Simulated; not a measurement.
# PH+ (doublet): the correlation ladder at distance P1–H2 = 1.122 Å, cc-pVTZ

How much of the correlation energy of PH+ (doublet) does each wave-function method recover here?

Computed with an electronic-structure code, Gaussian basis. Level: cc-pVTZ, core rule «outside noble gas», up to 5 orbitals frozen.

The runs, in order: UHF; CCSD(T) on ROHF; CCSD(T) on UHF; BCCD(T) on ROHF; CISD; CCSDT(Q) on ROHF; CCSDT(Q) on UHF; CASSCF and MRCISD+Q, 3 electrons in 3 orbitals; CASSCF and NEVPT2, 3 electrons in 3 orbitals; CASSCF and MRCISD+Q, 5 electrons in 5 orbitals; CASSCF and NEVPT2, 5 electrons in 5 orbitals; Full CI.

27 further runs of the same task are left out: 1 for a known fault of the program, 20 that didn't finish, 6 set aside as unsound or not needed.

## Step 1: The geometry

The geometry derives from a PBE0/def2-TZVP stationary point (not a proven minimum). One bond is set to the value named and the two fragments are kept rigid.

2 atoms, charge 1, spin multiplicity 2.

Atoms are counted from 1 here; the program's logs count them from 0.

Bond lengths: P1–H2 1.122 Å.

As a file:

```xyz
2
charge 1, multiplicity 2
P     0.0000    0.0000    0.0000
H     0.0000    0.0000    1.1220
```

In the tables R marks a restricted open-shell determinant and U an unrestricted one; 'pair' is the active space of 3 electrons in 3 orbitals; 'valence' is the active space of 5 electrons in 5 orbitals; energies count from the table's Hartree-Fock row.

## Step 2: UHF

Contents of in.yaml:

```yaml
crystal:
  periodic: [false, false, false]
  atoms:
    - {symbol: P, position_ang: [0.000000, 0.000000, 0.000000]}
    - {symbol: H, position_ang: [0.000000, 0.000000, 1.122000]}
basis:
  gaussian: {orbitals: cc-pVTZ}
total_charge: 1
magnetization: {spin_polarized: true, initial_magnetization: 1}
hamiltonian: {xc: hf}
output: {orbitals: {seedname: orbitals}}
```

Command:

```bash
dft run in.yaml --threads 1 --pin off --events-out ev --progress --plain --max-ram 2393MiB
```

Output:

```text
Functional definition: HF
  name "HF"
  cite "Fock, Z. Phys. 61, 126 (1930) doi:10.1007/BF01340294"
  parent pbe
  exchange = exact_x
  correlation = 0
418 factors; their error is unknown
mean field evaluation 1: about -9275.1893 eV, gradient 7.0e0 eV
mean field evaluation 2: about -9275.5075 eV, gradient 2.0e0 eV
mean field evaluation 4: about -9275.5578 eV, gradient 2.1e-1 eV
mean field evaluation 8: about -9275.9191 eV, gradient 4.2e-2 eV
mean field evaluation 16: about -9275.9125 eV, gradient 5.1e-1 eV
mean field evaluation 32: about -9275.1893 eV, gradient 7.0e0 eV
mean field evaluation 64: about -9272.5641 eV, gradient 8.7e0 eV
mean field evaluation 96: about -9275.5578 eV, gradient 2.1e-1 eV
mean field -9275.92186126 eV, -340.8838409555 hartree, gradient 7.8e-6 eV, S^2 0.831007; 3 other end points of the search recorded, 0 dependent functions left out
reference -9275.92186126 eV, -340.8838409555 hartree; 8, 7 occupied and 40, 41 virtual orbitals, 418 factors
Total energy: -9275.92186126 eV, -340.8838409555 hartree
```

It took 0.51 s on 1 thread of Arm Neoverse V1, shared host.

From the report: ⟨S²⟩ of the determinant 0.831 (pure doublet: 0.75).

## Step 3: CCSD(T) on ROHF

Contents of in.yaml:

```yaml
crystal:
  periodic: [false, false, false]
  atoms:
    - {symbol: P, position_ang: [0.000000, 0.000000, 0.000000]}
    - {symbol: H, position_ang: [0.000000, 0.000000, 1.122000]}
basis:
  gaussian: {orbitals: cc-pVTZ}
total_charge: 1
magnetization: {spin_polarized: false, initial_magnetization: 1}
correlation: {method: ccsd_t, electrons: outside_noble_gas}
output: {forces: true}
```

Launched as before.

Output, cut to the lines that bear on the results:

```text
Functional definition: HF
  name "HF"
  cite "Fock, Z. Phys. 61, 126 (1930) doi:10.1007/BF01340294"
  parent pbe
[...]
267 factors; integrals over basis functions are off by at most 1.0e-3 eV
[...]
mean field -9275.76701526 eV, -340.8781504703 hartree, gradient 3.6e-6 eV, S^2 0.750000; 2 other end points of the search recorded, 0 dependent functions left out
[...]
5 core orbitals not correlated: weight in the atoms' cores, before any rotation towards them, 1.000 or more for the frozen orbitals, at most 0.000 for the correlated occupied ones
reference -9275.76701526 eV, -340.8781504703 hartree; 3, 2 occupied and 40, 41 virtual orbitals, 267 factors
second order -2.50087949 eV of doubles, -0.08572683 eV of singles
cycle   1  -3.04607128 eV  change   -4.6e-1 eV  update   5.2e-2
[...]
cycle  10  -3.24358429 eV  change   -8.6e-7 eV  update   9.2e-7
perturbative correction -0.08088897 eV, -0.0029726149 hartree
[...]
Total energy: -9279.09148853 eV, -341.0003226094 hartree
Atom 0 at     0.000000     0.000000     0.000000 Å, force     0.000000    -0.000000   -13.917079 eV/Å
Atom 1 at     0.000000     0.000000     1.122000 Å, force    -0.000000     0.000000    13.917079 eV/Å
Dipole moment:    -0.000000     0.000000     0.148907 e Å
```

Wall time 1.5 s (1 thread of Arm Neoverse V1, shared host).

From the report: correlation -3.3245 eV; T1 0.020; largest double amplitude 0.09.

## Step 4: CCSD(T) on UHF

in.yaml: that of step 3 with these lines changed.

```diff
@@ -8,3 +8,3 @@
 total_charge: 1
-magnetization: {spin_polarized: false, initial_magnetization: 1}
+magnetization: {spin_polarized: true, initial_magnetization: 1}
 correlation: {method: ccsd_t, electrons: outside_noble_gas}
```

Launched as before.

Output, cut to the lines that bear on the results:

```text
Functional definition: HF
  name "HF"
  cite "Fock, Z. Phys. 61, 126 (1930) doi:10.1007/BF01340294"
  parent pbe
[...]
267 factors; integrals over basis functions are off by at most 1.0e-3 eV
[...]
mean field -9275.92210355 eV, -340.8838498596 hartree, gradient 1.5e-6 eV, S^2 0.831006; 9 other end points of the search recorded, 0 dependent functions left out
determinant -9275.92210355 eV, -340.8838498596 hartree, with singles and doubles -9279.06177403 eV, -340.9992306215 hartree
determinant -9273.25977630 eV, -340.7860111378 hartree, with singles and doubles -9276.45535660 eV, -340.9034465476 hartree
determinant -9273.01583202 eV, -340.7770463508 hartree, with singles and doubles -9276.27572998 eV, -340.8968453912 hartree
determinant -9275.91937031 eV, -340.8837494147 hartree, with singles and doubles -9279.07634931 eV, -340.9997662533 hartree
determinant -9275.92210355 eV, -340.8838498596 hartree, with singles and doubles -9279.01413154 eV, -340.9974797926 hartree
determinant -9275.91937031 eV, -340.8837494147 hartree, with singles and doubles -9279.01647598 eV, -340.9975659492 hartree
5 core orbitals not correlated: weight in the atoms' cores, before any rotation towards them, 1.000 or more for the frozen orbitals, at most 0.000 for the correlated occupied ones
reference -9275.91937031 eV, -340.8837494147 hartree; 3, 2 occupied and 40, 41 virtual orbitals, 267 factors
second order -2.41403542 eV of doubles, -0.00000000 eV of singles
cycle   1  -3.09710401 eV  change    1.7e-6 eV  update   3.0e-6
[...]
cycle   3  -3.09710375 eV  change   -5.1e-7 eV  update   4.9e-7
perturbative correction -0.07595794 eV, -0.0027914030 hartree
[...]
Total energy: -9279.09243200 eV, -341.0003572813 hartree
Atom 0 at     0.000000     0.000000     0.000000 Å, force     0.000000     0.000000   -13.916679 eV/Å
Atom 1 at     0.000000     0.000000     1.122000 Å, force     0.000000    -0.000000    13.916679 eV/Å
Dipole moment:    -0.000000     0.000000     0.148906 e Å
```

Wall time 2.5 s (1 thread of Arm Neoverse V1, shared host).

From the report: ⟨S²⟩ of the determinant 0.767 (pure doublet: 0.75); correlation -3.1731 eV; T1 0.015; largest double amplitude 0.09.

## Step 5: BCCD(T) on ROHF

Contents of in.yaml:

```yaml
crystal:
  periodic: [false, false, false]
  atoms:
    - {symbol: P, position_ang: [0.000000, 0.000000, 0.000000]}
    - {symbol: H, position_ang: [0.000000, 0.000000, 1.122000]}
basis:
  gaussian: {orbitals: cc-pVTZ}
total_charge: 1
magnetization: {spin_polarized: false, initial_magnetization: 1}
correlation: {method: bccd_t, electrons: outside_noble_gas}
```

The command is unchanged.

Output, cut to the lines that bear on the results:

```text
Functional definition: HF
  name "HF"
  cite "Fock, Z. Phys. 61, 126 (1930) doi:10.1007/BF01340294"
  parent pbe
[...]
267 factors; integrals over basis functions are off by at most 1.0e-3 eV
[...]
mean field -9275.76701526 eV, -340.8781504703 hartree, gradient 3.6e-6 eV, S^2 0.750000; 2 other end points of the search recorded, 0 dependent functions left out
[...]
5 core orbitals not correlated: weight in the atoms' cores, before any rotation towards them, 1.000 or more for the frozen orbitals, at most 0.000 for the correlated occupied ones
reference -9275.76701526 eV, -340.8781504703 hartree; 3, 2 occupied and 40, 41 virtual orbitals, 267 factors
second order -2.50087949 eV of doubles, -0.08572683 eV of singles
cycle   1  -3.05500244 eV  change   -4.7e-1 eV  update   5.2e-2
[...]
cycle   9  -3.24454895 eV  change   -7.8e-7 eV  update   3.7e-6
perturbative correction -0.07953989 eV, -0.0029230371 hartree
Total energy: -9279.09110410 eV, -341.0003084820 hartree
```

Wall time 1 s (1 thread of Arm Neoverse V1, shared host).

From the report: correlation -3.3241 eV; largest double amplitude 0.09.

## Step 6: CISD

in.yaml: that of step 5 with these lines changed.

```diff
@@ -9,2 +9,2 @@
 magnetization: {spin_polarized: false, initial_magnetization: 1}
-correlation: {method: bccd_t, electrons: outside_noble_gas}
+correlation: {active_space: {ras: {orbitals: [2, 1, 40], electrons: 5, max_holes: 2, max_particles: 2}, fixed_orbitals: true}}
```

Launched as before.

Output:

```text
Functional definition: HF
  name "HF"
  cite "Fock, Z. Phys. 61, 126 (1930) doi:10.1007/BF01340294"
  parent pbe
  exchange = exact_x
  correlation = 0
267 factors; integrals over basis functions are off by at most 1.0e-3 eV
mean field evaluation 1: about -9275.5308 eV, gradient 8.1e0 eV
mean field evaluation 2: about -9275.5347 eV, gradient 8.2e0 eV
mean field evaluation 4: about -9275.7664 eV, gradient 3.0e-1 eV
mean field evaluation 8: about -9275.7670 eV, gradient 8.8e-4 eV
mean field evaluation 16: about -9275.7670 eV, gradient 1.8e-6 eV
mean field -9275.76701526 eV, -340.8781504703 hartree, gradient 3.6e-6 eV, S^2 0.750000; 2 other end points of the search recorded, 0 dependent functions left out
reference -9275.76701526 eV, -340.8781504703 hartree; 8, 7 occupied and 40, 41 virtual orbitals, 267 factors
state -9278.92992442 eV, -340.9943852379 hartree
Total energy: -9278.92992442 eV, -340.9943852379 hartree
```

Wall time 0.75 s (1 thread of Arm Neoverse V1, shared host).

From the report: 5,083 determinants.

## Step 7: CCSDT(Q) on ROHF

in.yaml: that of step 6 with these lines changed.

```diff
@@ -9,2 +9,2 @@
 magnetization: {spin_polarized: false, initial_magnetization: 1}
-correlation: {active_space: {ras: {orbitals: [2, 1, 40], electrons: 5, max_holes: 2, max_particles: 2}, fixed_orbitals: true}}
+correlation: {method: ccsdt_q, electrons: outside_noble_gas}
```

The command is unchanged.

Output, cut to the lines that bear on the results:

```text
Functional definition: HF
  name "HF"
  cite "Fock, Z. Phys. 61, 126 (1930) doi:10.1007/BF01340294"
  parent pbe
[...]
503 factors; integrals over basis functions are off by at most 2.6e-7 eV
[...]
mean field -9275.76702011 eV, -340.8781506482 hartree, gradient 3.0e-6 eV, S^2 0.750000; 2 other end points of the search recorded, 0 dependent functions left out
[...]
5 core orbitals not correlated: weight in the atoms' cores, before any rotation towards them, 1.000 or more for the frozen orbitals, at most 0.000 for the correlated occupied ones
reference -9275.76702011 eV, -340.8781506482 hartree; 3, 2 occupied and 40, 41 virtual orbitals, 503 factors
second order -2.50089370 eV of doubles, -0.08572688 eV of singles
cycle   1  -3.04606901 eV  change   -4.6e-1 eV  update   5.6e-2
[...]
cycle  14  -3.34334881 eV  change   -2.2e-8 eV  update   1.4e-7
perturbative correction -0.00169425 eV, -0.0000622625 hartree
Total energy: -9279.11206316 eV, -341.0010787132 hartree
```

It took 10 s on 1 thread of Arm Neoverse V1, shared host.

From the report: correlation -3.3450 eV; T1 0.020; largest double amplitude 0.10.

## Step 8: CCSDT(Q) on UHF

in.yaml: that of step 7 with these lines changed.

```diff
@@ -8,3 +8,3 @@
 total_charge: 1
-magnetization: {spin_polarized: false, initial_magnetization: 1}
+magnetization: {spin_polarized: true, initial_magnetization: 1}
 correlation: {method: ccsdt_q, electrons: outside_noble_gas}
```

Launched as before.

Output, cut to the lines that bear on the results:

```text
Functional definition: HF
  name "HF"
  cite "Fock, Z. Phys. 61, 126 (1930) doi:10.1007/BF01340294"
  parent pbe
[...]
503 factors; integrals over basis functions are off by at most 2.6e-7 eV
[...]
mean field -9275.92210855 eV, -340.8838500433 hartree, gradient 1.7e-6 eV, S^2 0.831006; 9 other end points of the search recorded, 0 dependent functions left out
determinant -9275.92210855 eV, -340.8838500433 hartree, with singles and doubles -9279.06179361 eV, -340.9992313413 hartree
determinant -9273.25978032 eV, -340.7860112857 hartree, with singles and doubles -9276.45535486 eV, -340.9034464838 hartree
determinant -9273.01583661 eV, -340.7770465195 hartree, with singles and doubles -9276.27570818 eV, -340.8968445900 hartree
determinant -9275.91937534 eV, -340.8837495999 hartree, with singles and doubles -9279.07636657 eV, -340.9997668876 hartree
determinant -9275.92210855 eV, -340.8838500433 hartree, with singles and doubles -9279.01413863 eV, -340.9974800529 hartree
determinant -9275.91937534 eV, -340.8837495999 hartree, with singles and doubles -9279.01648296 eV, -340.9975662055 hartree
[...]
5 core orbitals not correlated: weight in the atoms' cores, before any rotation towards them, 1.000 or more for the frozen orbitals, at most 0.000 for the correlated occupied ones
reference -9275.91937534 eV, -340.8837495999 hartree; 3, 2 occupied and 40, 41 virtual orbitals, 503 factors
second order -2.41404929 eV of doubles, -0.00000000 eV of singles
cycle   1  -2.87211018 eV  change   -4.6e-1 eV  update   5.9e-2
[...]
cycle  14  -3.19205199 eV  change   -2.7e-8 eV  update   1.6e-7
perturbative correction -0.00161330 eV, -0.0000592875 hartree
Total energy: -9279.11304062 eV, -341.0011146342 hartree
```

Run time: 11 s. Hardware: 1 thread of Arm Neoverse V1, shared host.

From the report: ⟨S²⟩ of the determinant 0.767 (pure doublet: 0.75); correlation -3.1937 eV; T1 0.015; largest double amplitude 0.10.

(Continued in part 2 of 2.)
